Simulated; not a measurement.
**BMe2(k2-BH4) (C₂H₁₀B₂): a spread of methods and bases**

How do the results and run time of BMe2(k2-BH4) (C₂H₁₀B₂) respond when the settings are drawn wide?

Program: an electronic-structure code, Gaussian basis. Level of theory: the settings change from run to run. These are calculated values, not measurements.

## Step 1: The molecule

An earlier PBE0-D4/def2-SVP relaxation fixed the geometry.

14 atoms, charge 0, spin multiplicity 1.

Atoms are counted from 1 here; the program's logs count them from 0.

Bond lengths: B1–C2 1.582 Å, B1–C6 1.582 Å, B1–B10 1.791 Å, B1–H13 1.372 Å, B1–H14 1.372 Å, C2–H3 1.103 Å, C2–H4 1.099 Å, C2–H5 1.103 Å, C6–H7 1.103 Å, C6–H8 1.103 Å, C6–H9 1.099 Å, B10–H11 1.206 Å, B10–H12 1.206 Å, B10–H13 1.299 Å, B10–H14 1.299 Å. Angles: C2–B1–C6 121.2°, C2–B1–B10 119.4°, C2–B1–H13 109.9°, C2–B1–H14 109.8°, C6–B1–B10 119.4°, C6–B1–H13 109.9°, C6–B1–H14 109.9°, B10–B1–H13 46.2°, B10–B1–H14 46.2°, H13–B1–H14 92.4°, B1–C2–H3 110.1°, B1–C2–H4 114.2°, B1–C2–H5 110.0°, H3–C2–H4 108.1°, H3–C2–H5 106.0°, H4–C2–H5 108.1°, B1–C6–H7 110.1°, B1–C6–H8 110.1° and more.

## Step 2: PBE-QIDH/def2-SVP

This run has charge +1, multiplicity 2.

Input file in.yaml:

```yaml
crystal:
  periodic: [false, false, false]
  atoms:
    - {symbol: B, position_ang: [0.042633, -0.037170, 0.030066]}
    - {symbol: C, position_ang: [-0.233981, -0.484773, 1.521906]}
    - {symbol: H, position_ang: [-0.238175, -1.585413, 1.592379]}
    - {symbol: H, position_ang: [-1.181981, -0.112167, 1.935717]}
    - {symbol: H, position_ang: [0.584090, -0.141612, 2.177277]}
    - {symbol: C, position_ang: [1.355541, -0.484741, -0.730466]}
    - {symbol: H, position_ang: [1.416907, -1.585468, -0.763430]}
    - {symbol: H, position_ang: [2.247434, -0.147331, -0.176275]}
    - {symbol: H, position_ang: [1.430417, -0.107506, -1.760449]}
    - {symbol: B, position_ang: [-1.152693, 0.996098, -0.813390]}
    - {symbol: H, position_ang: [-2.151505, 1.333858, -0.228438]}
    - {symbol: H, position_ang: [-0.936082, 1.334592, -1.950218]}
    - {symbol: H, position_ang: [-1.057873, -0.298016, -0.746990]}
    - {symbol: H, position_ang: [-0.124732, 1.319659, -0.087701]}
basis:
  gaussian: {orbitals: def2-SVP}
total_charge: 1
magnetization: {spin_polarized: true, initial_magnetization: 1}
hamiltonian: {xc: {name: PBE-QIDH}}
scf: {omitted_lower_state_checks: [starts]}
output: {forces: true}
```

Launch:

```
dft run in.yaml --threads 4 --pin off --events-out ev --progress --plain --max-ram 3916MiB
```

Output, cut to the lines that bear on the results:

```text
Functional definition: PBE-QIDH
  name "PBE-QIDH"
  cite "Brémond, Sancho-García, Pérez-Jiménez & Adamo, J. Chem. Phys. 141, 031101 (2014) doi:10.1063/1.4890314"
  cite "Perdew, Burke & Ernzerhof, Phys. Rev. Lett. 77, 3865 (1996) doi:10.1103/PhysRevLett.77.3865"
[...]
1101 factors; integrals over basis functions are off by at most 1.4e-3 eV
[...]
mean field -3564.67039930 eV, -130.9992209539 hartree, gradient 2.5e-6 eV, S^2 0.763331; 0 other end points of the search recorded, 0 dependent functions left out
4 core orbitals not correlated: weight in the atoms' cores, before any rotation towards them, 1.000 or more for the frozen orbitals, at most 0.000 for the correlated occupied ones
reference -3564.67040982 eV, -130.9992213404 hartree; 12, 11 occupied and 90, 91 virtual orbitals, 1101 factors
second order -15.24475282 eV of doubles, -0.00000000 eV of singles
[...]
Total energy: -3569.75199409 eV, -131.1859661181 hartree
Atom 0 at     0.042633    -0.037170     0.030066 Å, force    -3.685032     3.185951    -2.600991 eV/Å
Atom 1 at    -0.233981    -0.484773     1.521906 Å, force     1.121639    -1.806242     2.860025 eV/Å
Atom 2 at    -0.238175    -1.585413     1.592379 Å, force     0.080834     0.171804    -0.325064 eV/Å
Atom 3 at    -1.181981    -0.112167     1.935717 Å, force    -0.207111     0.467326    -0.867456 eV/Å
Atom 4 at     0.584090    -0.141612     2.177277 Å, force     0.018882     0.056133    -0.376005 eV/Å
Atom 5 at     1.355541    -0.484741    -0.730466 Å, force     3.067890    -1.810272     0.097163 eV/Å
Atom 6 at     1.416907    -1.585468    -0.763430 Å, force    -0.280426     0.171323     0.187893 eV/Å
Atom 7 at     2.247434    -0.147331    -0.176275 Å, force    -0.346611     0.056502     0.140879 eV/Å
Atom 8 at     1.430417    -0.107506    -1.760449 Å, force    -0.884517     0.471322     0.097042 eV/Å
Atom 9 at    -1.152693     0.996098    -0.813390 Å, force     0.675016    -0.583745     0.476171 eV/Å
Atom 10 at    -2.151505     1.333858    -0.228438 Å, force    -0.073765     0.061321    -0.046552 eV/Å
Atom 11 at    -0.936082     1.334592    -1.950218 Å, force    -0.068570     0.061384    -0.053829 eV/Å
Atom 12 at    -1.057873    -0.298016    -0.746990 Å, force     0.296636    -0.241604     0.209400 eV/Å
Atom 13 at    -0.124732     1.319659    -0.087701 Å, force     0.285135    -0.261203     0.201324 eV/Å
Dipole moment:     0.105981    -0.091400     0.074797 e Å
Checks for a lower state left out: starts
```

Wall time 8 s (4 threads of AMD EPYC 7R43, shared host).

Largest force 5.522 eV/Å, ⟨S²⟩ 0.763.

## Step 3: B3LYP5/6-31++G**

This run has unrestricted orbitals, atoms shaken by 0.15 Å, the search for lower states set to off.

Input file in.yaml:

```yaml
crystal:
  periodic: [false, false, false]
  atoms:
    - {symbol: B, position_ang: [-0.152555, -0.250499, -0.085449]}
    - {symbol: C, position_ang: [-0.350326, -0.493325, 1.476564]}
    - {symbol: H, position_ang: [-0.225259, -1.646621, 1.345665]}
    - {symbol: H, position_ang: [-1.364635, -0.380797, 1.855794]}
    - {symbol: H, position_ang: [0.719277, -0.046413, 1.896032]}
    - {symbol: C, position_ang: [1.497767, -0.507974, -0.646884]}
    - {symbol: H, position_ang: [1.520649, -1.301106, -0.923709]}
    - {symbol: H, position_ang: [2.527284, -0.204998, 0.011460]}
    - {symbol: H, position_ang: [1.260985, -0.117893, -1.623217]}
    - {symbol: B, position_ang: [-1.336288, 0.922882, -0.465003]}
    - {symbol: H, position_ang: [-2.130178, 1.367803, -0.343095]}
    - {symbol: H, position_ang: [-0.929345, 1.156917, -1.890609]}
    - {symbol: H, position_ang: [-1.325637, -0.317349, -0.915400]}
    - {symbol: H, position_ang: [-0.034161, 1.434085, -0.222676]}
basis:
  gaussian: {orbitals: "6-31++G**"}
magnetization: {spin_polarized: true, initial_magnetization: 0}
hamiltonian: {xc: {name: B3LYP5}}
scf: {lower_state_search: off}
output: {forces: true}
```

Launched as before.

Output, cut to the lines that bear on the results:

```text
Functional definition: B3LYP5
  name "B3LYP5"
  cite "Stephens, Devlin, Chabalowski & Frisch, J. Phys. Chem. 98, 11623 (1994) doi:10.1021/j100096a001"
  cite "Becke, Phys. Rev. A 38, 3098 (1988) doi:10.1103/PhysRevA.38.3098"
  cite "Lee, Yang & Parr, Phys. Rev. B 37, 785 (1988) doi:10.1103/PhysRevB.37.785"
  cite "Vosko, Wilk & Nusair, Can. J. Phys. 58, 1200 (1980) doi:10.1139/p80-159"
[...]
1243 factors; integrals over basis functions are off by at most 1.3e-3 eV
[...]
mean field -3579.70279780 eV, -131.5516514096 hartree, gradient 9.8e-6 eV, S^2 0.000000; 0 other end points of the search recorded, 0 dependent functions left out
[...]
reference -3579.70316251 eV, -131.5516648122 hartree; 16, 16 occupied and 120, 120 virtual orbitals, 1243 factors
Total energy: -3579.70316251 eV, -131.5516648122 hartree
[...]
Atom 6 at     1.520649    -1.301106    -0.923709 Å, force     1.267911   -18.368715    -4.859806 eV/Å
Atom 7 at     2.527284    -0.204998     0.011460 Å, force    -3.362064    -0.390755    -2.027489 eV/Å
Atom 8 at     1.260985    -0.117893    -1.623217 Å, force     1.395899     1.765179    -0.743341 eV/Å
Atom 9 at    -1.336288     0.922882    -0.465003 Å, force    14.626154    -4.544739    -7.662258 eV/Å
Atom 10 at    -2.130178     1.367803    -0.343095 Å, force   -12.006513     6.144240     2.999818 eV/Å
Atom 11 at    -0.929345     1.156917    -1.890609 Å, force    -1.228417     0.160634     1.829820 eV/Å
Atom 12 at    -1.325637    -0.317349    -0.915400 Å, force     1.109073     0.237870     0.804596 eV/Å
Atom 13 at    -0.034161     1.434085    -0.222676 Å, force    -2.355248    -2.008562    -0.046061 eV/Å
Dipole moment:     0.064062    -0.267866     0.159735 e Å
Checks for a lower state left out: stability, starts, cluster_reference, orbital_swaps, neighbouring_geometries, increment
```

Run time: 2.4 s. Hardware: 4 threads of AMD EPYC 7R43, shared host.

Largest force 19.043 eV/Å, dipole 1.53 D, ⟨S²⟩ 0.000.

## Step 4: B3LYP5/cc-pVDZ

Input file in.yaml:

```yaml
crystal:
  periodic: [false, false, false]
  atoms:
    - {symbol: B, position_ang: [0.042633, -0.037170, 0.030066]}
    - {symbol: C, position_ang: [-0.233981, -0.484773, 1.521906]}
    - {symbol: H, position_ang: [-0.238175, -1.585413, 1.592379]}
    - {symbol: H, position_ang: [-1.181981, -0.112167, 1.935717]}
    - {symbol: H, position_ang: [0.584090, -0.141612, 2.177277]}
    - {symbol: C, position_ang: [1.355541, -0.484741, -0.730466]}
    - {symbol: H, position_ang: [1.416907, -1.585468, -0.763430]}
    - {symbol: H, position_ang: [2.247434, -0.147331, -0.176275]}
    - {symbol: H, position_ang: [1.430417, -0.107506, -1.760449]}
    - {symbol: B, position_ang: [-1.152693, 0.996098, -0.813390]}
    - {symbol: H, position_ang: [-2.151505, 1.333858, -0.228438]}
    - {symbol: H, position_ang: [-0.936082, 1.334592, -1.950218]}
    - {symbol: H, position_ang: [-1.057873, -0.298016, -0.746990]}
    - {symbol: H, position_ang: [-0.124732, 1.319659, -0.087701]}
basis:
  gaussian: {orbitals: cc-pVDZ}
hamiltonian: {xc: {name: B3LYP5}}
scf: {omitted_lower_state_checks: [starts]}
```

Launched as before.

Output, cut to the lines that bear on the results:

```text
Functional definition: B3LYP5
  name "B3LYP5"
  cite "Stephens, Devlin, Chabalowski & Frisch, J. Phys. Chem. 98, 11623 (1994) doi:10.1021/j100096a001"
  cite "Becke, Phys. Rev. A 38, 3098 (1988) doi:10.1103/PhysRevA.38.3098"
  cite "Lee, Yang & Parr, Phys. Rev. B 37, 785 (1988) doi:10.1103/PhysRevB.37.785"
  cite "Vosko, Wilk & Nusair, Can. J. Phys. 58, 1200 (1980) doi:10.1139/p80-159"
[...]
1248 factors; their error is unknown
[...]
mean field -3587.11076318 eV, -131.8238891157 hartree, gradient 1.7e-5 eV, S^2 0.000000; 0 other end points of the search recorded, 0 dependent functions left out
reference -3587.11100575 eV, -131.8238980300 hartree; 16, 16 occupied and 90, 90 virtual orbitals, 1248 factors
Total energy: -3587.11100575 eV, -131.8238980300 hartree
Checks for a lower state left out: starts
```

It took 1.4 s on 4 threads of AMD EPYC 7R43, shared host.

## Step 5: PBE0/aug-cc-pVDZ

Set apart from the defaults: atoms shaken by 0.03 Å, D4 dispersion.

Input file in.yaml:

```yaml
crystal:
  periodic: [false, false, false]
  atoms:
    - {symbol: B, position_ang: [0.045969, -0.050434, 0.058075]}
    - {symbol: C, position_ang: [-0.227574, -0.542319, 1.477558]}
    - {symbol: H, position_ang: [-0.245088, -1.556202, 1.615010]}
    - {symbol: H, position_ang: [-1.206891, -0.068887, 1.963599]}
    - {symbol: H, position_ang: [0.568408, -0.172116, 2.172461]}
    - {symbol: C, position_ang: [1.368465, -0.487573, -0.772357]}
    - {symbol: H, position_ang: [1.436087, -1.530833, -0.778028]}
    - {symbol: H, position_ang: [2.292095, -0.187091, -0.160004]}
    - {symbol: H, position_ang: [1.397641, -0.145019, -1.693953]}
    - {symbol: B, position_ang: [-1.116642, 0.971804, -0.803393]}
    - {symbol: H, position_ang: [-2.102111, 1.359244, -0.194698]}
    - {symbol: H, position_ang: [-0.931200, 1.260545, -1.895734]}
    - {symbol: H, position_ang: [-1.034549, -0.278014, -0.798215]}
    - {symbol: H, position_ang: [-0.147884, 1.267069, -0.125107]}
basis:
  gaussian: {orbitals: aug-cc-pVDZ}
hamiltonian: {xc: {name: PBE0}, dispersion: d4}
scf: {omitted_lower_state_checks: [starts]}
output: {forces: true}
```

Launched as before.

Output, cut to the lines that bear on the results:

```text
Functional definition: PBE0
  name "PBE0"
  cite "Adamo & Barone, J. Chem. Phys. 110, 6158 (1999) doi:10.1063/1.478522"
  cite "Perdew, Burke & Ernzerhof, Phys. Rev. Lett. 77, 3865 (1996) doi:10.1103/PhysRevLett.77.3865"
  parent pbe
[...]
1522 factors; their error is unknown
[...]
mean field -3584.55313347 eV, -131.7298979576 hartree, gradient 1.8e-5 eV, S^2 0.000000; 0 other end points of the search recorded, 0 dependent functions left out
[...]
reference -3584.55321093 eV, -131.7299008041 hartree; 16, 16 occupied and 166, 166 virtual orbitals, 1522 factors
Total energy: -3584.74079946 eV, -131.7367945556 hartree
Atom 0 at     0.045969    -0.050434     0.058075 Å, force     0.771495    -0.347031    -1.973440 eV/Å
Atom 1 at    -0.227574    -0.542319     1.477558 Å, force    -1.578482     4.315271     2.456595 eV/Å
[...]
Atom 5 at     1.368465    -0.487573    -0.772357 Å, force     0.038641     0.420784     6.431254 eV/Å
Atom 6 at     1.436087    -1.530833    -0.778028 Å, force     0.022629    -2.191501    -0.114661 eV/Å
Atom 7 at     2.292095    -0.187091    -0.160004 Å, force    -1.030324    -0.071440    -0.907571 eV/Å
Atom 8 at     1.397641    -0.145019    -1.693953 Å, force     0.368993     1.990710    -4.892168 eV/Å
Atom 9 at    -1.116642     0.971804    -0.803393 Å, force    -1.671004    -0.063450     0.946096 eV/Å
Atom 10 at    -2.102111     1.359244    -0.194698 Å, force     0.280154    -0.225504    -0.261508 eV/Å
Atom 11 at    -0.931200     1.260545    -1.895734 Å, force     0.319747     0.572768    -1.402246 eV/Å
Atom 12 at    -1.034549    -0.278014    -0.798215 Å, force     0.017525    -0.598777     0.277877 eV/Å
Atom 13 at    -0.147884     1.267069    -0.125107 Å, force     1.068686     0.588375     0.763178 eV/Å
Dipole moment:     0.162292    -0.148967     0.127020 e Å
Checks for a lower state left out: starts
```

Wall time 4.7 s (4 threads of AMD EPYC 7R43, shared host).

Largest force 6.445 eV/Å, dipole 1.22 D.

## Step 6: All runs side by side

```
            level  charge  multiplicity  geometry  functions  energy (eV)   time
PBE-QIDH/def2-SVP       1             2   relaxed        106    -3569.752    8 s
 B3LYP5/6-31++G**       0             1    shaken        136    -3579.703  2.4 s
   B3LYP5/cc-pVDZ       0             1   relaxed        106    -3587.111  1.4 s
 PBE0/aug-cc-pVDZ       0             1    shaken        182    -3584.741  4.7 s
```

## Step 7: What came out

| quantity | value |
| --- | --- |
| runs | 4 |
| quickest | B3LYP5/cc-pVDZ, 1.4 s |
| slowest | PBE-QIDH/def2-SVP, 8 s |

The runs differ in state or geometry as well as level, so their energies can't be set against each other. PBE-QIDH/def2-SVP took 6 times as long as B3LYP5/cc-pVDZ. The jobs differ in tasks and options as well as level.
